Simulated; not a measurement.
# Cl₂ with Cl₂: structure and interaction energy, part 2 of 4

Gaussian basis. The steps go on from the part before.

### Step 4. PBE-D4/def2-TZVPPD

Contents of ab/in.yaml:

```yaml
crystal:
  periodic: [false, false, false]
  atoms:
    - {symbol: Cl, position_ang: [0.092631, 0.311861, -1.236785]}
    - {symbol: Cl, position_ang: [-0.053952, -0.082899, -3.178470]}
    - {symbol: Cl, position_ang: [-0.319427, -1.029559, 2.439969]}
    - {symbol: Cl, position_ang: [0.280748, 0.800597, 1.975286]}
basis:
  gaussian: {orbitals: "def2-TZVPPD.json"}
hamiltonian: {xc: pbe, dispersion: d4}
```

Contents of a/in.yaml:

```yaml
crystal:
  periodic: [false, false, false]
  atoms:
    - {symbol: Cl, position_ang: [0.092631, 0.311861, -1.236785]}
    - {symbol: Cl, position_ang: [-0.053952, -0.082899, -3.178470]}
basis:
  gaussian:
    orbitals: "def2-TZVPPD.json"
    ghost_atoms:
      - {symbol: Cl, position_ang: [-0.319427, -1.029559, 2.439969]}
      - {symbol: Cl, position_ang: [0.280748, 0.800597, 1.975286]}
hamiltonian: {xc: pbe, dispersion: d4}
```

Contents of b/in.yaml:

```yaml
crystal:
  periodic: [false, false, false]
  atoms:
    - {symbol: Cl, position_ang: [-0.319427, -1.029559, 2.439969]}
    - {symbol: Cl, position_ang: [0.280748, 0.800597, 1.975286]}
basis:
  gaussian:
    orbitals: "def2-TZVPPD.json"
    ghost_atoms:
      - {symbol: Cl, position_ang: [0.092631, 0.311861, -1.236785]}
      - {symbol: Cl, position_ang: [-0.053952, -0.082899, -3.178470]}
hamiltonian: {xc: pbe, dispersion: d4}
```

The basis file named in the input lies beside it (Basis Set Exchange, JSON).

Each run has its own folder and the same command.

Launch:

```
$ dft run in.yaml --threads 4 --pin off --events-out ev --progress --plain --max-ram 9574MiB
```

ab printed (excerpt; [...] marks lines left out):

```text
[... 4 set-up lines as earlier in the session ...]
[...]
1296 factors; their error is unknown
[...]
mean field -50070.26298520 eV, -1840.0482258628 hartree, gradient 2.4e-5 eV, S^2 0.000000; 0 other end points of the search recorded, 0 dependent functions left out
reference -50070.26306571 eV, -1840.0482288214 hartree; 34, 34 occupied and 170, 170 virtual orbitals, 1296 factors
Total energy: -50070.36698727 eV, -1840.0520478684 hartree
```

a printed (excerpt; [...] marks lines left out):

```text
[... 4 set-up lines as earlier in the session ...]
[...]
1294 factors; their error is unknown
[...]
mean field -25035.11366697 eV, -920.0234578516 hartree, gradient 2.2e-5 eV, S^2 0.000000; 0 other end points of the search recorded, 0 dependent functions left out
reference -25035.11372666 eV, -920.0234600451 hartree; 17, 17 occupied and 187, 187 virtual orbitals, 1294 factors
Total energy: -25035.14401781 eV, -920.0245732245 hartree
```

Log of b (excerpt; [...] marks lines left out):

```text
[... 4 set-up lines as earlier in the session ...]
[...]
1294 factors; their error is unknown
[...]
mean field -25035.10969936 eV, -920.0233120445 hartree, gradient 2.1e-5 eV, S^2 0.000000; 0 other end points of the search recorded, 0 dependent functions left out
reference -25035.10975939 eV, -920.0233142507 hartree; 17, 17 occupied and 187, 187 virtual orbitals, 1294 factors
Total energy: -25035.14005713 eV, -920.0244276721 hartree
```

They took 1.5 s (ab), 1.1 s (a), 1 s (b) on 4 threads of Arm Neoverse V2, shared host.

Interaction energy, ab − a − b: -8.00 kJ/mol.

### Step 5. r2SCAN-D4/def2-TZVPPD

Each input of step 4 (ab, a, b) changes in the same lines:

```diff
-hamiltonian: {xc: pbe, dispersion: d4}
+hamiltonian: {xc: r2scan, dispersion: d4}
```

The same command starts each run, in its folder.

Launch:

```
$ dft run in.yaml --threads 4 --pin off --events-out ev --progress --plain --max-ram 9574MiB
```

ab printed (excerpt; [...] marks lines left out):

```text
Functional definition: r2SCAN
  name "r2SCAN"
  cite "Furness, Kaplan, Ning, Perdew & Sun, J. Phys. Chem. Lett. 11, 8208 (2020) doi:10.1021/acs.jpclett.0c02405"
  cite "Furness, Kaplan, Ning, Perdew & Sun, J. Phys. Chem. Lett. 11, 9248 (2020) doi:10.1021/acs.jpclett.0c03077"
  parent r2scan
[...]
1296 factors; their error is unknown
[...]
mean field -50086.96025871 eV, -1840.6618393466 hartree, gradient 4.6e-5 eV, S^2 0.000000; 0 other end points of the search recorded, 0 dependent functions left out
reference -50086.96028709 eV, -1840.6618403896 hartree; 34, 34 occupied and 170, 170 virtual orbitals, 1296 factors
Total energy: -50086.98647004 eV, -1840.6628025953 hartree
```

a printed (excerpt; [...] marks lines left out):

```text
[... 5 set-up lines as earlier in the session ...]
[...]
1294 factors; their error is unknown
[...]
mean field -25043.45301845 eV, -920.3299233658 hartree, gradient 7.7e-5 eV, S^2 0.000000; 0 other end points of the search recorded, 0 dependent functions left out
reference -25043.45303834 eV, -920.3299240967 hartree; 17, 17 occupied and 187, 187 virtual orbitals, 1294 factors
Total energy: -25043.45907319 eV, -920.3301458737 hartree
```

Log of b (excerpt; [...] marks lines left out):

```text
[... 5 set-up lines as earlier in the session ...]
[...]
1294 factors; their error is unknown
[...]
mean field -25043.45047640 eV, -920.3298299473 hartree, gradient 3.4e-5 eV, S^2 0.000000; 0 other end points of the search recorded, 0 dependent functions left out
reference -25043.45049744 eV, -920.3298307204 hartree; 17, 17 occupied and 187, 187 virtual orbitals, 1294 factors
Total energy: -25043.45653270 eV, -920.3300525122 hartree
```

Wall times: 3.3 s (ab), 2.3 s (a), 2.3 s (b) on 4 threads of Arm Neoverse V2, shared host.

E(ab) − E(a) − E(b) = -6.84 kJ/mol.

### Step 6. PBE0-D4/def2-TZVPPD

ab/in.yaml: that of step 5 with these lines changed.

```diff
@@ -9,2 +9,3 @@
   gaussian: {orbitals: "def2-TZVPPD.json"}
-hamiltonian: {xc: r2scan, dispersion: d4}
+hamiltonian: {xc: pbe0, dispersion: d4}
+output: {orbitals: {seedname: orbitals}}
```

a/in.yaml: that of step 5 with these lines changed.

```diff
@@ -11,2 +11,2 @@
       - {symbol: Cl, position_ang: [0.280748, 0.800597, 1.975286]}
-hamiltonian: {xc: r2scan, dispersion: d4}
+hamiltonian: {xc: pbe0, dispersion: d4}
```

b/in.yaml: that of step 5 with these lines changed.

```diff
@@ -11,2 +11,2 @@
       - {symbol: Cl, position_ang: [-0.053952, -0.082899, -3.178470]}
-hamiltonian: {xc: r2scan, dispersion: d4}
+hamiltonian: {xc: pbe0, dispersion: d4}
```

One command serves all of them, each in its own folder.

Launch:

```
$ dft run in.yaml --threads 4 --pin off --events-out ev --progress --plain --max-ram 9574MiB
```

Log of ab (excerpt; [...] marks lines left out):

```text
[... 5 set-up lines as earlier in the session ...]
[...]
1336 factors; their error is unknown
[...]
mean field -50073.94273942 eV, -1840.1834543361 hartree, gradient 2.1e-5 eV, S^2 0.000000; 0 other end points of the search recorded, 0 dependent functions left out
reference -50073.94279836 eV, -1840.1834565022 hartree; 34, 34 occupied and 170, 170 virtual orbitals, 1336 factors
Total energy: -50074.03274599 eV, -1840.1867620167 hartree
```

Log of a (excerpt; [...] marks lines left out):

```text
[... 5 set-up lines as earlier in the session ...]
[...]
1314 factors; their error is unknown
[...]
mean field -25036.96072934 eV, -920.0913361419 hartree, gradient 1.4e-5 eV, S^2 0.000000; 0 other end points of the search recorded, 0 dependent functions left out
reference -25036.96077143 eV, -920.0913376885 hartree; 17, 17 occupied and 187, 187 virtual orbitals, 1314 factors
Total energy: -25036.98576186 eV, -920.0922560699 hartree
```

Output in b (excerpt; [...] marks lines left out):

```text
[... 5 set-up lines as earlier in the session ...]
[...]
1314 factors; their error is unknown
[...]
mean field -25036.96007994 eV, -920.0913122767 hartree, gradient 2.0e-5 eV, S^2 0.000000; 0 other end points of the search recorded, 0 dependent functions left out
reference -25036.96012321 eV, -920.0913138669 hartree; 17, 17 occupied and 187, 187 virtual orbitals, 1314 factors
Total energy: -25036.98511765 eV, -920.0922323957 hartree
```

Wall times: 2.8 s (ab), 1.5 s (a), 1.4 s (b) on 4 threads of Arm Neoverse V2, shared host; peak memory 0.59 GiB.

Interaction energy, ab − a − b: -5.97 kJ/mol.

Fields of ab:

Orbitals, density, ELF and potential are computed afterwards from the orbital file.

Frontier orbitals at PBE0-D4/def2-TZVPPD, with the share of their density that lies nearest to each atom:

```csv
orbital,energy (eV),lies on
HOMO,-8.60,"Cl1, Cl2 about 48 % each"
LUMO,-3.28,"Cl3, Cl4 about 49 % each"
```

ELF in a plane through or near 4 of the atoms.

Ten even steps from ' ' (0.00) to '@' (0.92):
```
                                                        
                                                        
                                                        
                    ....        ....--====--..          
                  ::====..    ..--==**####**--          
        ::::..    ++%%%%++    ++####**@@@@%%==..        
      ::++**--....**@@@@##..  ##@@==--%%@@%%==          
    ..++%%@@%%++--##%%%%%%--  ##@@==##--%%##::          
    ..++@@@@@@##++##....**==  **@@++--++**--            
    ..++@@**----##**++##==**  ::**######++--..          
    ..==%%::%%--####----%%##    ::==######**++--..      
      ::**::==--##++%%@@@@##    ::**++::==%%@@##--      
      ::**%%##%%##::++%%@@**    ==@@--%%==##@@##--      
      ..++@@@@@@**  ..++++..  ..##@@##::--%%@@**::      
      ..==##%%%%==    ..::    ..##@@@@##**####==..      
        ..==++==..              ==####**==--::..        
          ..::..                ::====--....            
                                                        
                                                        
                                                        
```
The map spans 11.5 Å across and 7.1 Å up, centred on the molecule. Atoms in the plane (x, y in Å): Cl1 (-1.3, 0.3), Cl2 (-3.2, -0.3), Cl3 (2.5, -0.9), Cl4 (1.9, 1.0).

On the surface of density 0.002 e/bohr³ the electrostatic potential runs from -0.18 to 1.46 V.

### Step 7. B3LYP-D4/def2-TZVPPD

ab/in.yaml: that of step 6 with these lines changed.

```diff
@@ -9,3 +9,2 @@
   gaussian: {orbitals: "def2-TZVPPD.json"}
-hamiltonian: {xc: pbe0, dispersion: d4}
-output: {orbitals: {seedname: orbitals}}
+hamiltonian: {xc: {name: B3LYP}, dispersion: d4}
```

a/in.yaml: that of step 6 with these lines changed.

```diff
@@ -11,2 +11,2 @@
       - {symbol: Cl, position_ang: [0.280748, 0.800597, 1.975286]}
-hamiltonian: {xc: pbe0, dispersion: d4}
+hamiltonian: {xc: {name: B3LYP}, dispersion: d4}
```

b/in.yaml: that of step 6 with these lines changed.

```diff
@@ -11,2 +11,2 @@
       - {symbol: Cl, position_ang: [-0.053952, -0.082899, -3.178470]}
-hamiltonian: {xc: pbe0, dispersion: d4}
+hamiltonian: {xc: {name: B3LYP}, dispersion: d4}
```

The same command starts each run, in its folder.

Launch:

```
$ dft run in.yaml --threads 4 --pin off --events-out ev --progress --plain --max-ram 9574MiB
```

Output in ab (excerpt; [...] marks lines left out):

```text
Functional definition: B3LYP
  name "B3LYP"
  cite "Stephens, Devlin, Chabalowski & Frisch, J. Phys. Chem. 98, 11623 (1994) doi:10.1021/j100096a001"
  cite "Becke, Phys. Rev. A 38, 3098 (1988) doi:10.1103/PhysRevA.38.3098"
  cite "Lee, Yang & Parr, Phys. Rev. B 37, 785 (1988) doi:10.1103/PhysRevB.37.785"
  cite "Vosko, Wilk & Nusair, Can. J. Phys. 58, 1200 (1980) doi:10.1139/p80-159"
[...]
1336 factors; their error is unknown
[...]
mean field -50092.01752373 eV, -1840.8476904081 hartree, gradient 2.4e-5 eV, S^2 0.000000; 0 other end points of the search recorded, 0 dependent functions left out
reference -50092.01785125 eV, -1840.8477024441 hartree; 34, 34 occupied and 170, 170 virtual orbitals, 1336 factors
Total energy: -50092.18736272 eV, -1840.8539318759 hartree
```

a printed (excerpt; [...] marks lines left out):

```text
[... 6 set-up lines as earlier in the session ...]
[...]
1314 factors; their error is unknown
[...]
mean field -25046.01152743 eV, -920.4239468366 hartree, gradient 2.6e-5 eV, S^2 0.000000; 0 other end points of the search recorded, 0 dependent functions left out
reference -25046.01177476 eV, -920.4239559259 hartree; 17, 17 occupied and 187, 187 virtual orbitals, 1314 factors
Total energy: -25046.06237299 eV, -920.4258153764 hartree
```

Log of b (excerpt; [...] marks lines left out):

```text
[... 6 set-up lines as earlier in the session ...]
[...]
1314 factors; their error is unknown
[...]
mean field -25046.00748921 eV, -920.4237984348 hartree, gradient 2.6e-5 eV, S^2 0.000000; 0 other end points of the search recorded, 0 dependent functions left out
reference -25046.00773510 eV, -920.4238074713 hartree; 17, 17 occupied and 187, 187 virtual orbitals, 1314 factors
Total energy: -25046.05834351 eV, -920.4256672961 hartree
```

Times: 2.4 s (ab), 1.5 s (a), 1.6 s (b) on 4 threads of Arm Neoverse V2, shared host.

E(ab) − E(a) − E(b) = -6.43 kJ/mol.

### Step 8. wB97X-V/def2-TZVPPD

The same edit goes into each in.yaml of step 7 (ab, a, b):

```diff
-hamiltonian: {xc: {name: B3LYP}, dispersion: d4}
+hamiltonian: {xc: {name: wB97X-V}}
```

The same command starts each run, in its folder.

Launch:

```
$ dft run in.yaml --threads 4 --pin off --events-out ev --progress --plain --max-ram 9574MiB
```

ab printed (excerpt; [...] marks lines left out):

```text
Functional definition: wB97X-V
  name "wB97X-V"
  cite "Mardirossian & Head-Gordon, Phys. Chem. Chem. Phys. 16, 9904 (2014) doi:10.1039/C3CP54374A"
  cite "Becke, J. Chem. Phys. 107, 8554 (1997) doi:10.1063/1.475007"
  cite "Vydrov & Van Voorhis, J. Chem. Phys. 133, 244103 (2010) doi:10.1063/1.3521275"
[...]
      + integral(e_c_pw_opposite_spin*poly(b97_u_opposite, cos0, cos1)) + vv10(b, c)
1308 factors; their error is unknown
223 factors; integrals over basis functions are off by at most 5.1e-5 eV
[...]
mean field -50082.80332205 eV, -1840.5090747419 hartree, gradient 5.2e-5 eV, S^2 0.000000; 0 other end points of the search recorded, 0 dependent functions left out
reference -50082.80331825 eV, -1840.5090746025 hartree; 34, 34 occupied and 170, 170 virtual orbitals, 1308 factors
Total energy: -50082.80331825 eV, -1840.5090746025 hartree
```

Output in a (excerpt; [...] marks lines left out):

```text
[... 5 set-up lines as earlier in the session ...]
[...]
      + integral(e_c_pw_opposite_spin*poly(b97_u_opposite, cos0, cos1)) + vv10(b, c)
1300 factors; their error is unknown
213 factors; integrals over basis functions are off by at most 5.1e-5 eV
[...]
mean field -25041.37781879 eV, -920.2536611849 hartree, gradient 7.7e-5 eV, S^2 0.000000; 0 other end points of the search recorded, 0 dependent functions left out
reference -25041.37781609 eV, -920.2536610859 hartree; 17, 17 occupied and 187, 187 virtual orbitals, 1300 factors
Total energy: -25041.37781609 eV, -920.2536610859 hartree
```

b printed (excerpt; [...] marks lines left out):

```text
[... 5 set-up lines as earlier in the session ...]
[...]
      + integral(e_c_pw_opposite_spin*poly(b97_u_opposite, cos0, cos1)) + vv10(b, c)
1300 factors; their error is unknown
212 factors; integrals over basis functions are off by at most 6.0e-5 eV
[...]
mean field -25041.37721738 eV, -920.2536390835 hartree, gradient 1.8e-5 eV, S^2 0.000000; 0 other end points of the search recorded, 0 dependent functions left out
reference -25041.37721462 eV, -920.2536389821 hartree; 17, 17 occupied and 187, 187 virtual orbitals, 1300 factors
Total energy: -25041.37721462 eV, -920.2536389821 hartree
```

Times: 5.5 s (ab), 3.8 s (a), 3.8 s (b) on 4 threads of Arm Neoverse V2, shared host; peak memory 0.57 GiB.

Interaction energy, ab − a − b: -4.66 kJ/mol.

### Step 9. wB97M-V/def2-TZVPPD

Each input of step 8 (ab, a, b) changes in the same lines:

```diff
-hamiltonian: {xc: {name: wB97X-V}}
+hamiltonian: {xc: {name: wB97M-V}}
```

Each run has its own folder and the same command.

Launch:

```
$ dft run in.yaml --threads 4 --pin off --events-out ev --progress --plain --max-ram 9574MiB
```

Log of ab (excerpt; [...] marks lines left out):

```text
Functional definition: wB97M-V
  name "wB97M-V"
  cite "Mardirossian & Head-Gordon, J. Chem. Phys. 144, 214110 (2016) doi:10.1063/1.4952647"
[... 2 set-up lines as earlier in the session ...]
  # Of w^i u^j: cxij and so on, Table III.
[...]
  gx(w, u) = 1 - cx + cx01*u + cx10*w
[...]
      + integral(e_c_pw_mod_opposite_spin*gos(b97_w_opposite, b97_u_opposite)) + vv10(b, c)
1308 factors; their error is unknown
223 factors; integrals over basis functions are off by at most 5.1e-5 eV
[...]
mean field -50087.97789853 eV, -1840.6992369203 hartree, gradient 5.7e-5 eV, S^2 0.000000; 0 other end points of the search recorded, 0 dependent functions left out
reference -50087.97799606 eV, -1840.6992405043 hartree; 34, 34 occupied and 170, 170 virtual orbitals, 1308 factors
Total energy: -50087.97799606 eV, -1840.6992405043 hartree
```

a printed (excerpt; [...] marks lines left out):

```text
[... 5 set-up lines as earlier in the session ...]
  # Of w^i u^j: cxij and so on, Table III.
[...]
  gx(w, u) = 1 - cx + cx01*u + cx10*w
[...]
      + integral(e_c_pw_mod_opposite_spin*gos(b97_w_opposite, b97_u_opposite)) + vv10(b, c)
1300 factors; their error is unknown
213 factors; integrals over basis functions are off by at most 5.1e-5 eV
[...]
mean field -25043.96428124 eV, -920.3487119270 hartree, gradient 4.0e-5 eV, S^2 0.000000; 0 other end points of the search recorded, 0 dependent functions left out
reference -25043.96435183 eV, -920.3487145211 hartree; 17, 17 occupied and 187, 187 virtual orbitals, 1300 factors
Total energy: -25043.96435183 eV, -920.3487145211 hartree
```

b printed (excerpt; [...] marks lines left out):

```text
[... 5 set-up lines as earlier in the session ...]
  # Of w^i u^j: cxij and so on, Table III.
[...]
  gx(w, u) = 1 - cx + cx01*u + cx10*w
[...]
      + integral(e_c_pw_mod_opposite_spin*gos(b97_w_opposite, b97_u_opposite)) + vv10(b, c)
1300 factors; their error is unknown
212 factors; integrals over basis functions are off by at most 6.0e-5 eV
[...]
mean field -25043.96377277 eV, -920.3486932409 hartree, gradient 1.5e-5 eV, S^2 0.000000; 0 other end points of the search recorded, 0 dependent functions left out
reference -25043.96384489 eV, -920.3486958914 hartree; 17, 17 occupied and 187, 187 virtual orbitals, 1300 factors
Total energy: -25043.96384489 eV, -920.3486958914 hartree
```

Wall times: 6.5 s (ab), 4.4 s (a), 4.4 s (b) on 4 threads of Arm Neoverse V2, shared host; peak memory 0.58 GiB.

E(ab) − E(a) − E(b) = -4.80 kJ/mol.

### Step 10. B2PLYP/def2-TZVPPD

The same edit goes into each in.yaml of step 9 (ab, a, b):

```diff
-hamiltonian: {xc: {name: wB97M-V}}
+hamiltonian: {xc: {name: B2PLYP}}
```

One command serves all of them, each in its own folder.

Launch:

```
$ dft run in.yaml --threads 4 --pin off --events-out ev --progress --plain --max-ram 9574MiB
```

Output in ab (excerpt; [...] marks lines left out):

```text
Functional definition: B2PLYP
  name "B2PLYP"
  cite "Grimme, J. Chem. Phys. 124, 034108 (2006) doi:10.1063/1.2148954"
[... 2 set-up lines as earlier in the session ...]
[...]
1196 factors; integrals over basis functions are off by at most 7.4e-4 eV
[...]
mean field -50069.36475656 eV, -1840.0152165693 hartree, gradient 2.5e-6 eV, S^2 0.000000; 0 other end points of the search recorded, 0 dependent functions left out
20 core orbitals not correlated: weight in the atoms' cores, before any rotation towards them, 1.000 or more for the frozen orbitals, at most 0.000 for the correlated occupied ones
reference -50069.36496173 eV, -1840.0152241090 hartree; 14, 14 occupied and 170, 170 virtual orbitals, 1196 factors
second order -25.62529194 eV of doubles, -0.00000000 eV of singles
Total energy: -50076.28379055 eV, -1840.2694863785 hartree
```

Log of a (excerpt; [...] marks lines left out):

```text
[... 5 set-up lines as earlier in the session ...]
[...]
1198 factors; integrals over basis functions are off by at most 7.4e-4 eV
[...]
mean field -25034.69175584 eV, -920.0079529035 hartree, gradient 3.6e-6 eV, S^2 0.000000; 0 other end points of the search recorded, 0 dependent functions left out
10 core orbitals not correlated: weight in the atoms' cores, before any rotation towards them, 1.000 or more for the frozen orbitals, at most 0.000 for the correlated occupied ones
reference -25034.69190882 eV, -920.0079585254 hartree; 7, 7 occupied and 187, 187 virtual orbitals, 1198 factors
second order -12.74234689 eV of doubles, -0.00000000 eV of singles
Total energy: -25038.13234248 eV, -920.1343921304 hartree
```

Log of b (excerpt; [...] marks lines left out):

```text
[... 5 set-up lines as earlier in the session ...]
[...]
1198 factors; integrals over basis functions are off by at most 7.4e-4 eV
[...]
mean field -25034.69013217 eV, -920.0078932347 hartree, gradient 4.0e-6 eV, S^2 0.000000; 0 other end points of the search recorded, 0 dependent functions left out
10 core orbitals not correlated: weight in the atoms' cores, before any rotation towards them, 1.000 or more for the frozen orbitals, at most 0.000 for the correlated occupied ones
reference -25034.69028444 eV, -920.0078988305 hartree; 7, 7 occupied and 187, 187 virtual orbitals, 1198 factors
second order -12.73866726 eV of doubles, -0.00000000 eV of singles
Total energy: -25038.12972460 eV, -920.1342959251 hartree
```

They took 4 s (ab), 2.4 s (a), 2.5 s (b) on 4 threads of Arm Neoverse V2, shared host; peak memory 0.48 GiB.

Interaction energy, ab − a − b: -2.10 kJ/mol.

### Step 11. BLYP-D4/def2-TZVPPD

The same edit goes into each in.yaml of step 10 (ab, a, b):

```diff
-hamiltonian: {xc: {name: B2PLYP}}
+hamiltonian: {xc: {name: BLYP}, dispersion: d4}
```

Each run has its own folder and the same command.

Launch:

```
$ dft run in.yaml --threads 4 --pin off --events-out ev --progress --plain --max-ram 9574MiB
```

Output in ab (excerpt; [...] marks lines left out):

```text
Functional definition: BLYP
  name "BLYP"
[... 2 set-up lines as earlier in the session ...]
[...]
1296 factors; their error is unknown
[...]
mean field -50090.43643079 eV, -1840.7895863144 hartree, gradient 2.7e-5 eV, S^2 0.000000; 0 other end points of the search recorded, 0 dependent functions left out
reference -50090.43685192 eV, -1840.7896017904 hartree; 34, 34 occupied and 170, 170 virtual orbitals, 1296 factors
Total energy: -50090.65912035 eV, -1840.7977700045 hartree
```

Log of a (excerpt; [...] marks lines left out):

```text
[... 4 set-up lines as earlier in the session ...]
[...]
1294 factors; their error is unknown
[...]
mean field -25045.22578227 eV, -920.3950712346 hartree, gradient 4.8e-5 eV, S^2 0.000000; 0 other end points of the search recorded, 0 dependent functions left out
reference -25045.22610984 eV, -920.3950832727 hartree; 17, 17 occupied and 187, 187 virtual orbitals, 1294 factors
Total energy: -25045.29495118 eV, -920.3976131451 hartree
```

Output in b (excerpt; [...] marks lines left out):

```text
[... 4 set-up lines as earlier in the session ...]
[...]
1294 factors; their error is unknown
[...]
mean field -25045.21848460 eV, -920.3948030502 hartree, gradient 4.4e-5 eV, S^2 0.000000; 0 other end points of the search recorded, 0 dependent functions left out
reference -25045.21880802 eV, -920.3948149356 hartree; 17, 17 occupied and 187, 187 virtual orbitals, 1294 factors
Total energy: -25045.28766549 eV, -920.3973454009 hartree
```

Times: 2 s (ab), 1.3 s (a), 1.2 s (b) on 4 threads of Arm Neoverse V2, shared host.

E(ab) − E(a) − E(b) = -7.38 kJ/mol.

[end of part 2 of 4]
